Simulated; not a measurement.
# C₃H₃ClO: single points with varied inputs

Aim: run C₃H₃ClO under a spread of inputs, and see what each costs and gives.

Computed with an electronic-structure code, Gaussian basis. Level: the settings change from run to run.

## 1. The geometry

An earlier PBE0-D4 in a triple-zeta def2 set relaxation fixed the geometry.

SMILES `C=C=C(O)Cl`, 8 atoms, charge 0, spin multiplicity 1.

Atoms are counted from 1 here; the program's logs count them from 0.

Bond lengths: C1–C2 1.299 Å, C1–H6 1.087 Å, C1–H7 1.087 Å, C2–C3 1.301 Å, C3–O4 1.349 Å, C3–Cl5 1.741 Å, O4–H8 0.964 Å. Angles: C2–C1–H6 121.6°, C2–C1–H7 121.5°, H6–C1–H7 116.9°, C1–C2–C3 177.9°, C2–C3–O4 124.5°, C2–C3–Cl5 120.5°, O4–C3–Cl5 114.9°, C3–O4–H8 108.9°.

## 2. BLYP/cc-pVDZ

Options: D3(BJ) with three-body dispersion.

in.yaml reads:

```yaml
crystal:
  periodic: [false, false, false]
  atoms:
    - {symbol: C, position_ang: [-0.507237, 1.639329, -0.046762]}
    - {symbol: C, position_ang: [-0.156509, 0.389005, -0.028135]}
    - {symbol: C, position_ang: [0.159267, -0.871628, 0.022468]}
    - {symbol: O, position_ang: [1.278952, -1.357075, 0.598291]}
    - {symbol: Cl, position_ang: [-0.916248, -2.079443, -0.621294]}
    - {symbol: H, position_ang: [-0.284737, 2.280406, -0.895926]}
    - {symbol: H, position_ang: [-1.034156, 2.093623, 0.788809]}
    - {symbol: H, position_ang: [1.552866, -2.151417, 0.126549]}
basis:
  gaussian: {orbitals: cc-pVDZ}
hamiltonian: {xc: {name: BLYP}, dispersion: d3bjatm}
```

Run with:

```
$ dft run in.yaml --threads 2 --pin off --events-out ev --progress --plain --max-ram 4352MiB
```

Output:

```text
Functional definition: BLYP
  name "BLYP"
  cite "Becke, Phys. Rev. A 38, 3098 (1988) doi:10.1103/PhysRevA.38.3098"
  cite "Lee, Yang & Parr, Phys. Rev. B 37, 785 (1988) doi:10.1103/PhysRevB.37.785"
  parameter beta = 0.0042
  parameter a = 0.04918
  parameter b = 0.132
  parameter c = 0.2533
  parameter d = 0.349
  exchange = b88_x(beta = beta)
  correlation = lyp_c(a = a, b = b, c = c, d = d)
1113 factors; their error is unknown
mean field evaluation 1: about -17715.9609 eV, gradient 6.4e1 eV
mean field evaluation 2: about -17689.2023 eV, gradient 1.2e2 eV
mean field evaluation 4: about -17725.2377 eV, gradient 1.8e1 eV
mean field evaluation 8: about -17726.0316 eV, gradient 2.4e-1 eV
mean field evaluation 16: about -17725.9750 eV, gradient 2.6e-4 eV
mean field -17725.97500084 eV, -651.4175661834 hartree, gradient 4.9e-5 eV, S^2 0.000000; 0 other end points of the search recorded, 0 dependent functions left out
reference -17725.97529398 eV, -651.4175769563 hartree; 23, 23 occupied and 66, 66 virtual orbitals, 1113 factors
Total energy: -17726.32360155 eV, -651.4303770233 hartree
```

Wall time 1.1 s (2 threads of Arm Neoverse V1, shared host).

## 3. RPA/aug-cc-pVDZ

Set apart from the defaults: high accuracy, the search for lower states set to light.

in.yaml, as its differences from that of step 2:

```diff
@@ -12,3 +12,6 @@
 basis:
-  gaussian: {orbitals: cc-pVDZ}
-hamiltonian: {xc: {name: BLYP}, dispersion: d3bjatm}
+  gaussian: {orbitals: aug-cc-pVDZ}
+hamiltonian: {xc: {name: HF}}
+correlation: {method: rpa}
+accuracy: high
+scf: {lower_state_search: light}
```

The command is unchanged.

Output:

```text
Functional definition: HF
  name "HF"
  cite "Fock, Z. Phys. 61, 126 (1930) doi:10.1007/BF01340294"
  parent pbe
  exchange = exact_x
  correlation = 0
2832 factors; integrals over basis functions are off by at most 4.1e-9 eV
mean field evaluation 1: about -17674.5757 eV, gradient 3.7e1 eV
mean field evaluation 2: about -17674.6307 eV, gradient 3.7e1 eV
mean field evaluation 4: about -17678.1075 eV, gradient 3.8e0 eV
mean field evaluation 8: about -17678.1696 eV, gradient 1.6e-1 eV
mean field -17678.16974616 eV, -649.6607554774 hartree, gradient 2.4e-8 eV, S^2 0.000000; 0 other end points of the search recorded, 0 dependent functions left out; unrestricted orbitals would lower it
mean field evaluation 16: about -17678.1253 eV, gradient 1.3e0 eV
9 core orbitals not correlated: weight in the atoms' cores, before any rotation towards them, 1.000 or more for the frozen orbitals, at most 0.000 for the correlated occupied ones
reference -17678.16974616 eV, -649.6607554774 hartree; 14, 14 occupied and 123, 123 virtual orbitals, 2832 factors
Total energy: -17700.44440911 eV, -650.4793342428 hartree
```

Run time: 11 s. Hardware: 2 threads of Arm Neoverse V1, shared host; peak memory 0.67 GiB.

## 4. B2GP-PLYP/aug-cc-pVDZ

Set apart from the defaults: density fitting with def2-universal-jkfit, finite nuclei, high accuracy.

in.yaml, as its differences from that of step 3:

```diff
@@ -12,6 +12,5 @@
 basis:
-  gaussian: {orbitals: aug-cc-pVDZ}
-hamiltonian: {xc: {name: HF}}
-correlation: {method: rpa}
+  gaussian: {orbitals: aug-cc-pVDZ, fitting: {mean_field: def2-universal-jkfit}, nuclear_model: gaussian}
+hamiltonian: {xc: {name: B2GP-PLYP}}
 accuracy: high
-scf: {lower_state_search: light}
+output: {forces: true}
```

Launched as before.

Output, cut to the lines that bear on the results:

```text
Functional definition: B2GP-PLYP
  name "B2GP-PLYP"
  cite "Karton, Tarnopolsky, Lamère, Schatz & Martin, J. Phys. Chem. A 112, 12868 (2008) doi:10.1021/jp801805p"
  cite "Becke, Phys. Rev. A 38, 3098 (1988) doi:10.1103/PhysRevA.38.3098"
  cite "Lee, Yang & Parr, Phys. Rev. B 37, 785 (1988) doi:10.1103/PhysRevB.37.785"
[...]
484 factors; integrals over basis functions are off by at most 2.4e-1 eV
[...]
mean field -17708.21621280 eV, -650.7649427603 hartree, gradient 7.0e-8 eV, S^2 0.000000; 0 other end points of the search recorded, 0 dependent functions left out
9 core orbitals not correlated: weight in the atoms' cores, before any rotation towards them, 1.000 or more for the frozen orbitals, at most 0.000 for the correlated occupied ones
reference -17708.21623578 eV, -650.7649436050 hartree; 14, 14 occupied and 123, 123 virtual orbitals, 484 factors
second order -23.58697949 eV of doubles, -0.00000000 eV of singles
[...]
Total energy: -17716.70754840 eV, -651.0769935880 hartree
Atom 0 at    -0.507237     1.639329    -0.046762 Å, force    -0.261373     0.908041    -0.008554 eV/Å
Atom 1 at    -0.156509     0.389005    -0.028135 Å, force     0.137931    -0.185654     0.004010 eV/Å
Atom 2 at     0.159267    -0.871628     0.022468 Å, force    -0.022710    -0.220477    -0.041056 eV/Å
Atom 3 at     1.278952    -1.357075     0.598291 Å, force     0.477466    -0.164771     0.269009 eV/Å
Atom 4 at    -0.916248    -2.079443    -0.621294 Å, force    -0.340169    -0.429385    -0.205056 eV/Å
Atom 5 at    -0.284737     2.280406    -0.895926 Å, force     0.033459     0.098185    -0.122715 eV/Å
Atom 6 at    -1.034156     2.093623     0.788809 Å, force    -0.080053     0.071539     0.118814 eV/Å
Atom 7 at     1.552866    -2.151417     0.126549 Å, force     0.055449    -0.077478    -0.014451 eV/Å
Dipole moment:     0.073578     0.063337    -0.118280 e Å
```

Run time: 23 s. Hardware: 2 threads of Arm Neoverse V1, shared host.

Largest force 0.945 eV/Å, dipole 0.73 D.

## 5. r2SCAN50/def2-TZVPP

Set apart from the defaults: high accuracy.

in.yaml, as its differences from that of step 4:

```diff
@@ -12,4 +12,4 @@
 basis:
-  gaussian: {orbitals: aug-cc-pVDZ, fitting: {mean_field: def2-universal-jkfit}, nuclear_model: gaussian}
-hamiltonian: {xc: {name: B2GP-PLYP}}
+  gaussian: {orbitals: def2-TZVPP}
+hamiltonian: {xc: {name: r2SCAN50}}
 accuracy: high
```

The command is unchanged.

Output, cut to the lines that bear on the results:

```text
Functional definition: r2SCAN50
  name "r2SCAN50"
  cite "Bursch, Neugebauer, Ehlert & Grimme, J. Chem. Phys. 156, 134105 (2022) doi:10.1063/5.0086040"
  cite "Furness, Kaplan, Ning, Perdew & Sun, J. Phys. Chem. Lett. 11, 8208 (2020) doi:10.1021/acs.jpclett.0c02405"
  cite "Furness, Kaplan, Ning, Perdew & Sun, J. Phys. Chem. Lett. 11, 9248 (2020) doi:10.1021/acs.jpclett.0c03077"
  parent r2scan
[...]
3515 factors; integrals over basis functions are off by at most 2.6e-8 eV
[...]
mean field -17724.51442318 eV, -651.3638909443 hartree, gradient 9.7e-8 eV, S^2 0.000000; 0 other end points of the search recorded, 0 dependent functions left out
[...]
reference -17724.51442363 eV, -651.3638909610 hartree; 23, 23 occupied and 185, 185 virtual orbitals, 3515 factors
Total energy: -17724.51442363 eV, -651.3638909610 hartree
Atom 0 at    -0.507237     1.639329    -0.046762 Å, force     0.078450    -0.254723    -0.001013 eV/Å
Atom 1 at    -0.156509     0.389005    -0.028135 Å, force    -0.003034    -0.096258     0.025042 eV/Å
Atom 2 at     0.159267    -0.871628     0.022468 Å, force     0.032103     0.319255     0.095076 eV/Å
Atom 3 at     1.278952    -1.357075     0.598291 Å, force    -0.319716    -0.421151    -0.667821 eV/Å
Atom 4 at    -0.916248    -2.079443    -0.621294 Å, force     0.287707     0.287761     0.172200 eV/Å
Atom 5 at    -0.284737     2.280406    -0.895926 Å, force    -0.046116    -0.250343     0.276328 eV/Å
Atom 6 at    -1.034156     2.093623     0.788809 Å, force     0.171701    -0.198200    -0.271226 eV/Å
Atom 7 at     1.552866    -2.151417     0.126549 Å, force    -0.201096     0.613659     0.371414 eV/Å
Dipole moment:     0.079464     0.051360    -0.123389 e Å
```

It took 31 s on 2 threads of Arm Neoverse V1, shared host; peak memory 1.1 GiB.

Largest force 0.852 eV/Å, dipole 0.75 D.

## 6. BHLYP/6-31G

Options: atoms shaken by 0.03 Å, D3(BJ) dispersion.

in.yaml reads:

```yaml
crystal:
  periodic: [false, false, false]
  atoms:
    - {symbol: C, position_ang: [-0.497188, 1.611188, -0.035170]}
    - {symbol: C, position_ang: [-0.168524, 0.371039, -0.029866]}
    - {symbol: C, position_ang: [0.162494, -0.848264, 0.031865]}
    - {symbol: O, position_ang: [1.235289, -1.315404, 0.583043]}
    - {symbol: Cl, position_ang: [-0.953017, -2.063232, -0.685074]}
    - {symbol: H, position_ang: [-0.335053, 2.249614, -0.928439]}
    - {symbol: H, position_ang: [-1.064938, 2.085360, 0.792962]}
    - {symbol: H, position_ang: [1.543435, -2.103217, 0.150002]}
basis:
  gaussian: {orbitals: 6-31G}
hamiltonian: {xc: {name: BHLYP}, dispersion: d3bj}
output: {forces: true}
```

Same command.

Output, cut to the lines that bear on the results:

```text
Functional definition: BHLYP
  name "BHLYP"
  cite "Becke, J. Chem. Phys. 98, 1372 (1993) doi:10.1063/1.464304"
  cite "Becke, Phys. Rev. A 38, 3098 (1988) doi:10.1103/PhysRevA.38.3098"
  cite "Lee, Yang & Parr, Phys. Rev. B 37, 785 (1988) doi:10.1103/PhysRevB.37.785"
[...]
693 factors; integrals over basis functions are off by at most 2.5e-4 eV
[...]
mean field -17721.09538468 eV, -651.2382435971 hartree, gradient 7.0e-5 eV, S^2 0.000000; 0 other end points of the search recorded, 0 dependent functions left out
[...]
reference -17721.09551826 eV, -651.2382485063 hartree; 23, 23 occupied and 32, 32 virtual orbitals, 693 factors
Total energy: -17721.31941125 eV, -651.2464764219 hartree
Atom 0 at    -0.497188     1.611188    -0.035170 Å, force    -1.085955     1.996158    -0.373972 eV/Å
Atom 1 at    -0.168524     0.371039    -0.029866 Å, force    -0.240595     1.432676     0.165978 eV/Å
Atom 2 at     0.162494    -0.848264     0.031865 Å, force    -2.029377     0.244054    -1.212589 eV/Å
Atom 3 at     1.235289    -1.315404     0.583043 Å, force     2.501360    -1.297658     1.511559 eV/Å
Atom 4 at    -0.953017    -2.063232    -0.685074 Å, force    -0.426592    -0.778002    -0.189482 eV/Å
Atom 5 at    -0.335053     2.249614    -0.928439 Å, force     0.022665    -0.484432     0.915632 eV/Å
Atom 6 at    -1.064938     2.085360     0.792962 Å, force     0.635404    -0.440465    -0.715724 eV/Å
Atom 7 at     1.543435    -2.103217     0.150002 Å, force     0.623090    -0.672331    -0.101402 eV/Å
Dipole moment:     0.147961     0.101689    -0.134550 e Å
```

It took 1.1 s on 2 threads of Arm Neoverse V1, shared host.

Largest force 3.198 eV/Å, dipole 1.08 D.

(Part 1 of 2 ends here.)
